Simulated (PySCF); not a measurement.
CCl4, charge -1, doublet, at the geometry of the source list (a state made from the parent by changing its charge; the spin is typed, not shown lowest); PBE/6-31G* (PySCF).

Input for PySCF:
```python
from pyscf import gto, scf, dft

mol = gto.Mole()
mol.atom = '''
    Cl    1.34770000   -1.14200000   -0.09100000
    C     0.00000000    0.00000000    0.00000000
    Cl    0.62720000    1.65390000   -0.00550000
    Cl   -1.06420000   -0.23160000   -1.39380000
    Cl   -0.91080000   -0.28030000    1.49020000
'''
mol.basis = '6-31g*'
mol.charge = -1
mol.spin = 1
mol.verbose = 4
mol.build()

mf = dft.UKS(mol)
mf.xc = 'pbe'
mf.DIIS = scf.EDIIS
mf.kernel()
mf.analyze()
```

Output, abridged:

```
PySCF version 2.14.0

[INPUT] verbose = 4
[INPUT] num. atoms = 5
[INPUT] num. electrons = 75
[INPUT] charge = -1
[INPUT] spin (= nelec alpha-beta = 2S) = 1
[INPUT] symmetry False subgroup None
[INPUT] Mole.unit = angstrom
[INPUT] Symbol           X                Y                Z      unit          X                Y                Z       unit  Magmom
[...]
nuclear repulsion = 439.730367633045
number of shells = 38
number of NR pGTOs = 231
number of NR cGTOs = 86
basis = 6-31g*
ecp = {}

******** <class 'pyscf.dft.uks.UKS'> ********
method = UKS
initial guess = minao
damping factor = 0
level_shift factor = 0
DIIS = <class 'pyscf.scf.diis.EDIIS'>
diis_start_cycle = 1
diis_space = 8
diis_damp = 0
SCF conv_tol = 1e-09
SCF conv_tol_grad = None
SCF max_cycles = 50
direct_scf = True
direct_scf_tol = 1e-13
number electrons alpha = 38  beta = 37
XC library pyscf.dft.libxc version 7.1.2
    S. Lehtola, C. Steigemann, M. J. T. Oliveira, and M. A. L. Marques,  SoftwareX 7, 1–5 (2018)
XC functionals = pbe
    J. P. Perdew, K. Burke, and M. Ernzerhof,  Phys. Rev. Lett. 77, 3865 (1996)
    J. P. Perdew, K. Burke, and M. Ernzerhof,  Phys. Rev. Lett. 78, 1396 (1997)
    J. P. Perdew, K. Burke, and M. Ernzerhof,  Phys. Rev. Lett. 77, 3865 (1996)
    J. P. Perdew, K. Burke, and M. Ernzerhof,  Phys. Rev. Lett. 78, 1396 (1997)
radial grids:
    Treutler-Ahlrichs [JCP 102, 346 (1995); DOI:10.1063/1.469408] (M4) radial grids

becke partition: Becke, JCP 88, 2547 (1988); DOI:10.1063/1.454033
pruning grids: <function nwchem_prune>
grids dens level: 3
symmetrized grids: False
atomic radii adjust function: <function treutler_atomic_radii_adjust>
small_rho_cutoff = 0
Set gradient conv threshold to 3.16228e-05
tot grids = 89640
init E= -1878.57466353064

cycle= 1 E= -1877.92920500835  delta_E= 0.645  |g|= 0.317  |ddm|= 4.44
cycle= 2 E= -1877.84742601861  delta_E= 0.0818  |g|= 0.538  |ddm|= 0.98
cycle= 3 E= -1877.95738843319  delta_E= -0.11  |g|= 0.244  |ddm|= 1.04
cycle= 4 E= -1877.96855087574  delta_E= -0.0112  |g|= 0.196  |ddm|= 0.172
cycle= 5 E= -1877.9685508809  delta_E= -5.16e-09  |g|= 0.196  |ddm|= 5.63e-08
cycle= 6 E= -1877.96855086673  delta_E= 1.42e-08  |g|= 0.196  |ddm|= 1.28e-07
cycle= 7 E= -1877.96855087066  delta_E= -3.93e-09  |g|= 0.196  |ddm|= 1.02e-07
cycle= 8 E= -1877.96855087564  delta_E= -4.98e-09  |g|= 0.196  |ddm|= 6.67e-08
cycle= 9 E= -1877.9685508749  delta_E= 7.4e-10  |g|= 0.196  |ddm|= 7.63e-09
cycle= 10 E= -1877.97165285296  delta_E= -0.0031  |g|= 0.177  |ddm|= 0.378
cycle= 11 E= -1877.90040379538  delta_E= 0.0712  |g|= 0.431  |ddm|= 0.776
cycle= 12 E= -1877.97475901665  delta_E= -0.0744  |g|= 0.163  |ddm|= 0.92
cycle= 13 E= -1877.97475901629  delta_E= 3.59e-10  |g|= 0.163  |ddm|= 3.91e-09
cycle= 14 E= -1877.97475900968  delta_E= 6.62e-09  |g|= 0.163  |ddm|= 8.49e-08
cycle= 15 E= -1877.97475901571  delta_E= -6.03e-09  |g|= 0.163  |ddm|= 8.2e-08
cycle= 16 E= -1877.97475900571  delta_E= 1e-08  |g|= 0.163  |ddm|= 1.21e-07
cycle= 17 E= -1877.97475901626  delta_E= -1.05e-08  |g|= 0.163  |ddm|= 1.24e-07
cycle= 18 E= -1877.97020793252  delta_E= 0.00455  |g|= 0.189  |ddm|= 0.0777
cycle= 19 E= -1877.97378300086  delta_E= -0.00358  |g|= 0.169  |ddm|= 0.0547
cycle= 20 E= -1877.91104610062  delta_E= 0.0627  |g|= 0.403  |ddm|= 0.956
cycle= 21 E= -1877.97615556365  delta_E= -0.0651  |g|= 0.155  |ddm|= 0.952
cycle= 22 E= -1877.97615556252  delta_E= 1.13e-09  |g|= 0.155  |ddm|= 1.41e-08
cycle= 23 E= -1877.97615556832  delta_E= -5.8e-09  |g|= 0.155  |ddm|= 7.27e-08
cycle= 24 E= -1877.97615556393  delta_E= 4.38e-09  |g|= 0.155  |ddm|= 5.5e-08
cycle= 25 E= -1877.97615556926  delta_E= -5.33e-09  |g|= 0.155  |ddm|= 6.68e-08
cycle= 26 E= -1877.97615556664  delta_E= 2.62e-09  |g|= 0.155  |ddm|= 3.27e-08
cycle= 27 E= -1877.97361591172  delta_E= 0.00254  |g|= 0.17  |ddm|= 0.0381
cycle= 28 E= -1877.97403228707  delta_E= -0.000416  |g|= 0.168  |ddm|= 0.0313
cycle= 29 E= -1877.91776456213  delta_E= 0.0563  |g|= 0.384  |ddm|= 0.967
cycle= 30 E= -1877.97603204058  delta_E= -0.0583  |g|= 0.155  |ddm|= 0.956
cycle= 31 E= -1877.97603203503  delta_E= 5.55e-09  |g|= 0.155  |ddm|= 7.08e-08
cycle= 32 E= -1877.97603202947  delta_E= 5.56e-09  |g|= 0.155  |ddm|= 7.06e-08
cycle= 33 E= -1877.97603202655  delta_E= 2.92e-09  |g|= 0.155  |ddm|= 3.73e-08
cycle= 34 E= -1877.97603202581  delta_E= 7.4e-10  |g|= 0.155  |ddm|= 9.41e-09
cycle= 35 E= -1877.97603193449  delta_E= 9.13e-08  |g|= 0.155  |ddm|= 1.16e-06
cycle= 36 E= -1877.97564188939  delta_E= 0.00039  |g|= 0.158  |ddm|= 0.0187
cycle= 37 E= -1877.97458271286  delta_E= 0.00106  |g|= 0.164  |ddm|= 0.0147
cycle= 38 E= -1877.91701238202  delta_E= 0.0576  |g|= 0.386  |ddm|= 0.975
cycle= 39 E= -1877.97510981974  delta_E= -0.0581  |g|= 0.161  |ddm|= 0.976
cycle= 40 E= -1877.97510977068  delta_E= 4.91e-08  |g|= 0.161  |ddm|= 6.02e-07
cycle= 41 E= -1877.97510982263  delta_E= -5.2e-08  |g|= 0.161  |ddm|= 6.37e-07
cycle= 42 E= -1877.97510981459  delta_E= 8.04e-09  |g|= 0.161  |ddm|= 9.87e-08
cycle= 43 E= -1877.97510982669  delta_E= -1.21e-08  |g|= 0.161  |ddm|= 1.48e-07
cycle= 44 E= -1877.97510981179  delta_E= 1.49e-08  |g|= 0.161  |ddm|= 1.83e-07
cycle= 45 E= -1877.9751098617  delta_E= -4.99e-08  |g|= 0.161  |ddm|= 6.12e-07
cycle= 46 E= -1877.97474668242  delta_E= 0.000363  |g|= 0.163  |ddm|= 0.00498
cycle= 47 E= -1877.91144833356  delta_E= 0.0633  |g|= 0.401  |ddm|=    1
cycle= 48 E= -1877.97319189413  delta_E= -0.0617  |g|= 0.172  |ddm|= 1.03
cycle= 49 E= -1877.9743379178  delta_E= -0.00115  |g|= 0.166  |ddm|= 0.0169
cycle= 50 E= -1877.97433791373  delta_E= 4.07e-09  |g|= 0.166  |ddm|= 4.87e-08
SCF not converged.
SCF energy = -1877.97433791373 after 50 cycles  <S^2> = 0.75069309  2S+1 = 2.000693
**** SCF Summaries ****
Total Energy =                       -1877.974337913732143
Nuclear Repulsion Energy =             439.730367633045262
One-electron Energy =                -3483.862825619665273
Two-electron Energy =                 1166.158120072887868
Two-electron Coulomb Energy =         1284.134317734994511
DFT Exchange-Correlation Energy =     -117.976197662106756
**** MO energy ****
                             alpha | beta                alpha | beta
[...]
To work with the spin densities directly, `use mulliken_meta_spin()` only printing them here.

 ** Mulliken spin pop alpha/beta on meta-lowdin orthogonal AOs **
 ** Mulliken Spin Density (per AO)  **
spin_pop of  0 Cl 1s        0.00000
spin_pop of  0 Cl 2s       -0.00000
spin_pop of  0 Cl 3s        0.00897
spin_pop of  0 Cl 4s        0.00304
spin_pop of  0 Cl 2px       0.00000
spin_pop of  0 Cl 2py       0.00000
spin_pop of  0 Cl 2pz      -0.00000
spin_pop of  0 Cl 3px       0.06341
spin_pop of  0 Cl 3py       0.04523
spin_pop of  0 Cl 3pz      -0.00080
spin_pop of  0 Cl 4px       0.00697
spin_pop of  0 Cl 4py       0.00500
spin_pop of  0 Cl 4pz       0.00002
spin_pop of  0 Cl 3dxy      0.00642
spin_pop of  0 Cl 3dyz      0.00004
spin_pop of  0 Cl 3dz^2     0.00218
spin_pop of  0 Cl 3dxz      0.00005
spin_pop of  0 Cl 3dx2-y2    0.00020
spin_pop of  1 C 1s        0.00001
spin_pop of  1 C 2s        0.39844
spin_pop of  1 C 3s        0.00860
spin_pop of  1 C 2px       0.00975
spin_pop of  1 C 2py       0.00975
spin_pop of  1 C 2pz       0.00975
spin_pop of  1 C 3px       0.00036
spin_pop of  1 C 3py       0.00036
spin_pop of  1 C 3pz       0.00036
spin_pop of  1 C 3dxy     -0.00001
spin_pop of  1 C 3dyz      0.00004
spin_pop of  1 C 3dz^2    -0.00001
spin_pop of  1 C 3dxz     -0.00002
spin_pop of  1 C 3dx2-y2    0.00001
spin_pop of  2 Cl 1s        0.00000
spin_pop of  2 Cl 2s       -0.00000
spin_pop of  2 Cl 3s        0.00897
spin_pop of  2 Cl 4s        0.00304
spin_pop of  2 Cl 2px       0.00000
spin_pop of  2 Cl 2py       0.00001
spin_pop of  2 Cl 2pz      -0.00000
spin_pop of  2 Cl 3px       0.01286
spin_pop of  2 Cl 3py       0.09603
spin_pop of  2 Cl 3pz      -0.00109
spin_pop of  2 Cl 4px       0.00150
spin_pop of  2 Cl 4py       0.01050
spin_pop of  2 Cl 4pz      -0.00002
spin_pop of  2 Cl 3dxy      0.00293
spin_pop of  2 Cl 3dyz      0.00002
spin_pop of  2 Cl 3dz^2     0.00221
spin_pop of  2 Cl 3dxz      0.00000
spin_pop of  2 Cl 3dx2-y2    0.00373
spin_pop of  3 Cl 1s        0.00000
spin_pop of  3 Cl 2s       -0.00000
spin_pop of  3 Cl 3s        0.00896
spin_pop of  3 Cl 4s        0.00304
spin_pop of  3 Cl 2px       0.00000
spin_pop of  3 Cl 2py      -0.00000
spin_pop of  3 Cl 2pz       0.00000
spin_pop of  3 Cl 3px       0.03909
spin_pop of  3 Cl 3py       0.00081
spin_pop of  3 Cl 3pz       0.06782
spin_pop of  3 Cl 4px       0.00434
spin_pop of  3 Cl 4py       0.00019
spin_pop of  3 Cl 4pz       0.00744
spin_pop of  3 Cl 3dxy      0.00017
spin_pop of  3 Cl 3dyz      0.00030
spin_pop of  3 Cl 3dz^2     0.00166
spin_pop of  3 Cl 3dxz      0.00596
spin_pop of  3 Cl 3dx2-y2    0.00079
spin_pop of  4 Cl 1s        0.00000
spin_pop of  4 Cl 2s       -0.00000
spin_pop of  4 Cl 3s        0.00896
spin_pop of  4 Cl 4s        0.00304
spin_pop of  4 Cl 2px       0.00000
spin_pop of  4 Cl 2py      -0.00000
spin_pop of  4 Cl 2pz       0.00000
spin_pop of  4 Cl 3px       0.02837
spin_pop of  4 Cl 3py       0.00169
spin_pop of  4 Cl 3pz       0.07772
spin_pop of  4 Cl 4px       0.00317
spin_pop of  4 Cl 4py       0.00029
spin_pop of  4 Cl 4pz       0.00852
spin_pop of  4 Cl 3dxy      0.00018
spin_pop of  4 Cl 3dyz      0.00049
spin_pop of  4 Cl 3dz^2     0.00283
spin_pop of  4 Cl 3dxz      0.00499
spin_pop of  4 Cl 3dx2-y2    0.00039
 ** Mulliken Spin Density (per atom)  **
spin density of  0 Cl =      0.14074
spin density of  1 C =      0.43737
spin density of  2 Cl =      0.14068
spin density of  3 Cl =      0.14056
spin density of  4 Cl =      0.14064
 ** Mulliken pop alpha/beta on meta-lowdin orthogonal AOs **
 ** Mulliken pop       alpha | beta **
In total            38.00000 | 37.00000
 ** Mulliken atomic charges   ( Nelec_alpha | Nelec_beta ) **
charge of  0Cl =     -0.26105  (     8.70090      8.56015 )
charge of  1C =      0.04357  (     3.19690      2.75953 )
charge of  2Cl =     -0.26092  (     8.70080      8.56012 )
charge of  3Cl =     -0.26073  (     8.70065      8.56009 )
charge of  4Cl =     -0.26086  (     8.70075      8.56011 )

WARN: System has nonzero charge -1; the dipole moment is origin-dependent.
Location of origin: [0. 0. 0.]

Dipole moment(X, Y, Z, Debye): -0.00310,  0.00066, -0.00105
```

Convergence was not reached.
